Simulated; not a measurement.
# HSO (doublet): PBE, BLYP, r2SCAN, B97M-V, PBE0, B3LYP, wB97M-V, B2PLYP over vertical spin and charge gaps, def2-QZVPP

How well do these functionals follow the top wave-function level for HSO (doublet) over vertical spin and charge gaps?

Program: an electronic-structure code, Gaussian basis. Level of theory: def2-QZVPP, all electrons in the functionals, frozen cores in the correlation of double hybrids and RPA. These are calculated values, not measurements.

To be run: PBE, BLYP, r2SCAN, B97M-V, PBE0, B3LYP, wB97M-V, B2PLYP, at charge 0, doublet; charge 0, quartet; charge 1, singlet; charge 1, triplet.

2 further runs of the same task are left out: 2 set aside as unsound or not needed.

## 1. The geometry

The geometry is a PBE0/def2-TZVP stationary point (not a proven minimum).

3 atoms, charge 0, spin multiplicity 2.

Atoms are counted from 1 here; the program's logs count them from 0.

Bond lengths: O1–S2 1.496 Å, S2–H3 1.375 Å. Angles: O1–S2–H3 104.5°.

No dispersion term is added; B97M-V, wB97M-V hold VV10 nonlocal correlation. B3LYP takes the VWN-RPA correlation.

The geometry shown and the zero of energy belong to the point charge 0, doublet. The yardstick, UCCSD(T), and other wave-function levels (R restricted, U unrestricted, valence and pair active spaces) come from earlier runs.

## 2. PBE, charge 0, doublet

Input file in.yaml:

```yaml
crystal:
  periodic: [false, false, false]
  atoms:
    - {symbol: O, position_ang: [0.000000, 0.071488, 1.012963]}
    - {symbol: S, position_ang: [0.000000, -0.073938, -0.475663]}
    - {symbol: H, position_ang: [0.000000, 1.217382, -0.947148]}
basis:
  gaussian: {orbitals: "def2-QZVPP.json"}
magnetization: {spin_polarized: true, initial_magnetization: 1}
hamiltonian: {xc: {name: PBE}}
output: {orbitals: {seedname: orbitals}}
```

Run with:

```
$ dft run in.yaml --threads 1 --pin off --events-out ev --progress --plain --max-ram 2393MiB
```

Log, shortened:

```text
Functional definition: PBE
  name "PBE"
  cite "Perdew, Burke & Ernzerhof, Phys. Rev. Lett. 77, 3865 (1996) doi:10.1103/PhysRevLett.77.3865"
  parent pbe
[...]
568 factors; their error is unknown
[...]
mean field -12892.42962958 eV, -473.7880500845 hartree, gradient 3.7e-5 eV, S^2 0.753328; 0 other end points of the search recorded, 0 dependent functions left out
reference -12892.42965952 eV, -473.7880511848 hartree; 13, 12 occupied and 144, 145 virtual orbitals, 568 factors
Total energy: -12892.42965952 eV, -473.7880511848 hartree
```

Run time: 2.8 s. Hardware: 1 thread of Arm Neoverse V1, shared host.

From the report: ⟨S²⟩ of the determinant 0.753 (pure doublet: 0.75).

## 3. PBE, charge 0, quartet

in.yaml, as its differences from that of step 2:

```diff
@@ -8,3 +8,3 @@
   gaussian: {orbitals: "def2-QZVPP.json"}
-magnetization: {spin_polarized: true, initial_magnetization: 1}
+magnetization: {spin_polarized: true, initial_magnetization: 3}
 hamiltonian: {xc: {name: PBE}}
```

Same command.

Log, shortened:

```text
Functional definition: PBE
  name "PBE"
  cite "Perdew, Burke & Ernzerhof, Phys. Rev. Lett. 77, 3865 (1996) doi:10.1103/PhysRevLett.77.3865"
  parent pbe
[...]
568 factors; their error is unknown
[...]
mean field -12887.28286383 eV, -473.5989099318 hartree, gradient 4.3e-5 eV, S^2 3.754724; 3 other end points of the search recorded, 0 dependent functions left out
reference -12887.28289891 eV, -473.5989112210 hartree; 14, 11 occupied and 143, 146 virtual orbitals, 568 factors
Total energy: -12887.28289891 eV, -473.5989112210 hartree
```

Run time: 5 s. Hardware: 1 thread of Arm Neoverse V1, shared host.

From the report: ⟨S²⟩ of the determinant 3.755 (pure quartet: 3.75).

From charge 0, doublet: +118.7 kcal/mol.

## 4. PBE, charge 1, singlet

in.yaml, as its differences from that of step 3:

```diff
@@ -8,3 +8,4 @@
   gaussian: {orbitals: "def2-QZVPP.json"}
-magnetization: {spin_polarized: true, initial_magnetization: 3}
+total_charge: 1
+magnetization: {spin_polarized: true, initial_magnetization: 0}
 hamiltonian: {xc: {name: PBE}}
```

The command is unchanged.

Log, shortened:

```text
Functional definition: PBE
  name "PBE"
  cite "Perdew, Burke & Ernzerhof, Phys. Rev. Lett. 77, 3865 (1996) doi:10.1103/PhysRevLett.77.3865"
  parent pbe
[...]
568 factors; their error is unknown
[...]
mean field -12882.33807204 eV, -473.4171921852 hartree, gradient 4.7e-6 eV, S^2 0.000000; 7 other end points of the search recorded, 0 dependent functions left out
reference -12882.33810020 eV, -473.4171932198 hartree; 12, 12 occupied and 145, 145 virtual orbitals, 568 factors
Total energy: -12882.33810020 eV, -473.4171932198 hartree
```

It took 12 s on 1 thread of Arm Neoverse V1, shared host; peak memory 0.25 GiB.

From the report: ⟨S²⟩ of the determinant 0.000 (pure singlet: 0.00).

From charge 0, doublet: +232.7 kcal/mol.

## 5. PBE, charge 1, triplet

in.yaml, as its differences from that of step 4:

```diff
@@ -9,3 +9,3 @@
 total_charge: 1
-magnetization: {spin_polarized: true, initial_magnetization: 0}
+magnetization: {spin_polarized: true, initial_magnetization: 2}
 hamiltonian: {xc: {name: PBE}}
```

Same command.

Log, shortened:

```text
Functional definition: PBE
  name "PBE"
  cite "Perdew, Burke & Ernzerhof, Phys. Rev. Lett. 77, 3865 (1996) doi:10.1103/PhysRevLett.77.3865"
  parent pbe
[...]
568 factors; their error is unknown
[...]
mean field -12881.45241773 eV, -473.3846449897 hartree, gradient 2.0e-5 eV, S^2 2.006790; 0 other end points of the search recorded, 0 dependent functions left out
reference -12881.45244760 eV, -473.3846460872 hartree; 13, 11 occupied and 144, 146 virtual orbitals, 568 factors
Total energy: -12881.45244760 eV, -473.3846460872 hartree
```

It took 2.6 s on 1 thread of Arm Neoverse V1, shared host.

From the report: ⟨S²⟩ of the determinant 2.007 (pure triplet: 2.00).

From charge 0, doublet: +253.1 kcal/mol.

## 6. BLYP, charge 0, doublet

in.yaml, as its differences from that of step 5:

```diff
@@ -8,5 +8,3 @@
   gaussian: {orbitals: "def2-QZVPP.json"}
-total_charge: 1
-magnetization: {spin_polarized: true, initial_magnetization: 2}
-hamiltonian: {xc: {name: PBE}}
-output: {orbitals: {seedname: orbitals}}
+magnetization: {spin_polarized: true, initial_magnetization: 1}
+hamiltonian: {xc: {name: BLYP}}
```

Launched as before.

Log, shortened:

```text
Functional definition: BLYP
  name "BLYP"
  cite "Becke, Phys. Rev. A 38, 3098 (1988) doi:10.1103/PhysRevA.38.3098"
  cite "Lee, Yang & Parr, Phys. Rev. B 37, 785 (1988) doi:10.1103/PhysRevB.37.785"
[...]
568 factors; their error is unknown
[...]
mean field -12899.01472177 eV, -474.0300477589 hartree, gradient 3.9e-5 eV, S^2 0.753250; 0 other end points of the search recorded, 0 dependent functions left out
reference -12899.01497206 eV, -474.0300569570 hartree; 13, 12 occupied and 144, 145 virtual orbitals, 568 factors
Total energy: -12899.01497206 eV, -474.0300569570 hartree
```

Wall time 2.6 s (1 thread of Arm Neoverse V1, shared host).

From the report: ⟨S²⟩ of the determinant 0.753 (pure doublet: 0.75).

## 7. BLYP, charge 0, quartet

in.yaml, as its differences from that of step 6:

```diff
@@ -8,3 +8,3 @@
   gaussian: {orbitals: "def2-QZVPP.json"}
-magnetization: {spin_polarized: true, initial_magnetization: 1}
+magnetization: {spin_polarized: true, initial_magnetization: 3}
 hamiltonian: {xc: {name: BLYP}}
```

Launched as before.

Log, shortened:

```text
Functional definition: BLYP
  name "BLYP"
  cite "Becke, Phys. Rev. A 38, 3098 (1988) doi:10.1103/PhysRevA.38.3098"
  cite "Lee, Yang & Parr, Phys. Rev. B 37, 785 (1988) doi:10.1103/PhysRevB.37.785"
[...]
568 factors; their error is unknown
[...]
mean field -12893.80379136 eV, -473.8385495985 hartree, gradient 2.6e-5 eV, S^2 3.755154; 3 other end points of the search recorded, 0 dependent functions left out
reference -12893.80405716 eV, -473.8385593664 hartree; 14, 11 occupied and 143, 146 virtual orbitals, 568 factors
Total energy: -12893.80405716 eV, -473.8385593664 hartree
```

It took 5.5 s on 1 thread of Arm Neoverse V1, shared host.

From the report: ⟨S²⟩ of the determinant 3.755 (pure quartet: 3.75).

From charge 0, doublet: +120.2 kcal/mol.

## 8. BLYP, charge 1, singlet

in.yaml, as its differences from that of step 7:

```diff
@@ -8,3 +8,4 @@
   gaussian: {orbitals: "def2-QZVPP.json"}
-magnetization: {spin_polarized: true, initial_magnetization: 3}
+total_charge: 1
+magnetization: {spin_polarized: true, initial_magnetization: 0}
 hamiltonian: {xc: {name: BLYP}}
```

Same command.

Log, shortened:

```text
Functional definition: BLYP
  name "BLYP"
  cite "Becke, Phys. Rev. A 38, 3098 (1988) doi:10.1103/PhysRevA.38.3098"
  cite "Lee, Yang & Parr, Phys. Rev. B 37, 785 (1988) doi:10.1103/PhysRevB.37.785"
[...]
568 factors; their error is unknown
[...]
mean field -12889.06185586 eV, -473.6642866830 hartree, gradient 4.2e-6 eV, S^2 0.000000; 7 other end points of the search recorded, 0 dependent functions left out
reference -12889.06208413 eV, -473.6642950716 hartree; 12, 12 occupied and 145, 145 virtual orbitals, 568 factors
Total energy: -12889.06208413 eV, -473.6642950716 hartree
```

Wall time 13 s (1 thread of Arm Neoverse V1, shared host); peak memory 0.25 GiB.

From the report: ⟨S²⟩ of the determinant 0.000 (pure singlet: 0.00).

From charge 0, doublet: +229.5 kcal/mol.

## 9. BLYP, charge 1, triplet

in.yaml, as its differences from that of step 8:

```diff
@@ -9,3 +9,3 @@
 total_charge: 1
-magnetization: {spin_polarized: true, initial_magnetization: 0}
+magnetization: {spin_polarized: true, initial_magnetization: 2}
 hamiltonian: {xc: {name: BLYP}}
```

The command is unchanged.

Log, shortened:

```text
Functional definition: BLYP
  name "BLYP"
  cite "Becke, Phys. Rev. A 38, 3098 (1988) doi:10.1103/PhysRevA.38.3098"
  cite "Lee, Yang & Parr, Phys. Rev. B 37, 785 (1988) doi:10.1103/PhysRevB.37.785"
[...]
568 factors; their error is unknown
[...]
mean field -12888.12468403 eV, -473.6298462536 hartree, gradient 3.6e-5 eV, S^2 2.006904; 0 other end points of the search recorded, 0 dependent functions left out
reference -12888.12491514 eV, -473.6298547467 hartree; 13, 11 occupied and 144, 146 virtual orbitals, 568 factors
Total energy: -12888.12491514 eV, -473.6298547467 hartree
```

Run time: 3.2 s. Hardware: 1 thread of Arm Neoverse V1, shared host.

From the report: ⟨S²⟩ of the determinant 2.007 (pure triplet: 2.00).

From charge 0, doublet: +251.1 kcal/mol.

## 10. r2SCAN, charge 0, doublet

in.yaml, as its differences from that of step 9:

```diff
@@ -8,4 +8,3 @@
   gaussian: {orbitals: "def2-QZVPP.json"}
-total_charge: 1
-magnetization: {spin_polarized: true, initial_magnetization: 2}
-hamiltonian: {xc: {name: BLYP}}
+magnetization: {spin_polarized: true, initial_magnetization: 1}
+hamiltonian: {xc: {name: r2SCAN}}
```

Same command.

Log, shortened:

```text
Functional definition: r2SCAN
  name "r2SCAN"
  cite "Furness, Kaplan, Ning, Perdew & Sun, J. Phys. Chem. Lett. 11, 8208 (2020) doi:10.1021/acs.jpclett.0c02405"
  cite "Furness, Kaplan, Ning, Perdew & Sun, J. Phys. Chem. Lett. 11, 9248 (2020) doi:10.1021/acs.jpclett.0c03077"
  parent r2scan
[...]
568 factors; their error is unknown
[...]
mean field -12897.32198278 eV, -473.9678407483 hartree, gradient 6.4e-5 eV, S^2 0.757917; 0 other end points of the search recorded, 0 dependent functions left out
reference -12897.32199334 eV, -473.9678411365 hartree; 13, 12 occupied and 144, 145 virtual orbitals, 568 factors
Total energy: -12897.32199334 eV, -473.9678411365 hartree
```

Wall time 5 s (1 thread of Arm Neoverse V1, shared host).

From the report: ⟨S²⟩ of the determinant 0.758 (pure doublet: 0.75).

## 11. r2SCAN, charge 0, quartet

in.yaml, as its differences from that of step 10:

```diff
@@ -8,3 +8,3 @@
   gaussian: {orbitals: "def2-QZVPP.json"}
-magnetization: {spin_polarized: true, initial_magnetization: 1}
+magnetization: {spin_polarized: true, initial_magnetization: 3}
 hamiltonian: {xc: {name: r2SCAN}}
```

Same command.

Log, shortened:

```text
Functional definition: r2SCAN
  name "r2SCAN"
  cite "Furness, Kaplan, Ning, Perdew & Sun, J. Phys. Chem. Lett. 11, 8208 (2020) doi:10.1021/acs.jpclett.0c02405"
  cite "Furness, Kaplan, Ning, Perdew & Sun, J. Phys. Chem. Lett. 11, 9248 (2020) doi:10.1021/acs.jpclett.0c03077"
  parent r2scan
[...]
568 factors; their error is unknown
[...]
mean field -12892.14219085 eV, -473.7774869059 hartree, gradient 9.9e-6 eV, S^2 3.760684; 3 other end points of the search recorded, 0 dependent functions left out
reference -12892.14220307 eV, -473.7774873550 hartree; 14, 11 occupied and 143, 146 virtual orbitals, 568 factors
Total energy: -12892.14220307 eV, -473.7774873550 hartree
```

Run time: 12 s. Hardware: 1 thread of Arm Neoverse V1, shared host.

From the report: ⟨S²⟩ of the determinant 3.761 (pure quartet: 3.75).

From charge 0, doublet: +119.4 kcal/mol.

## 12. r2SCAN, charge 1, singlet

in.yaml, as its differences from that of step 11:

```diff
@@ -8,3 +8,4 @@
   gaussian: {orbitals: "def2-QZVPP.json"}
-magnetization: {spin_polarized: true, initial_magnetization: 3}
+total_charge: 1
+magnetization: {spin_polarized: true, initial_magnetization: 0}
 hamiltonian: {xc: {name: r2SCAN}}
```

The command is unchanged.

Log, shortened:

```text
Functional definition: r2SCAN
  name "r2SCAN"
  cite "Furness, Kaplan, Ning, Perdew & Sun, J. Phys. Chem. Lett. 11, 8208 (2020) doi:10.1021/acs.jpclett.0c02405"
  cite "Furness, Kaplan, Ning, Perdew & Sun, J. Phys. Chem. Lett. 11, 9248 (2020) doi:10.1021/acs.jpclett.0c03077"
  parent r2scan
[...]
568 factors; their error is unknown
[...]
mean field -12886.99831221 eV, -473.5884528525 hartree, gradient 1.8e-5 eV, S^2 0.124837; 8 other end points of the search recorded, 0 dependent functions left out
reference -12886.99832168 eV, -473.5884532005 hartree; 12, 12 occupied and 145, 145 virtual orbitals, 568 factors
Total energy: -12886.99832168 eV, -473.5884532005 hartree
```

Run time: 28 s. Hardware: 1 thread of Arm Neoverse V1, shared host; peak memory 0.28 GiB.

From the report: ⟨S²⟩ of the determinant 0.125 (pure singlet: 0.00).

From charge 0, doublet: +238.1 kcal/mol.

## 13. r2SCAN, charge 1, triplet

in.yaml, as its differences from that of step 12:

```diff
@@ -9,3 +9,3 @@
 total_charge: 1
-magnetization: {spin_polarized: true, initial_magnetization: 0}
+magnetization: {spin_polarized: true, initial_magnetization: 2}
 hamiltonian: {xc: {name: r2SCAN}}
```

Launched as before.

Log, shortened:

```text
Functional definition: r2SCAN
  name "r2SCAN"
  cite "Furness, Kaplan, Ning, Perdew & Sun, J. Phys. Chem. Lett. 11, 8208 (2020) doi:10.1021/acs.jpclett.0c02405"
  cite "Furness, Kaplan, Ning, Perdew & Sun, J. Phys. Chem. Lett. 11, 9248 (2020) doi:10.1021/acs.jpclett.0c03077"
  parent r2scan
[...]
568 factors; their error is unknown
[...]
mean field -12886.36787555 eV, -473.5652847327 hartree, gradient 6.5e-5 eV, S^2 2.016617; 0 other end points of the search recorded, 0 dependent functions left out
reference -12886.36788557 eV, -473.5652851007 hartree; 13, 11 occupied and 144, 146 virtual orbitals, 568 factors
Total energy: -12886.36788557 eV, -473.5652851007 hartree
```

Wall time 6 s (1 thread of Arm Neoverse V1, shared host).

From the report: ⟨S²⟩ of the determinant 2.017 (pure triplet: 2.00).

From charge 0, doublet: +252.6 kcal/mol.

[end of part 1 of 3]
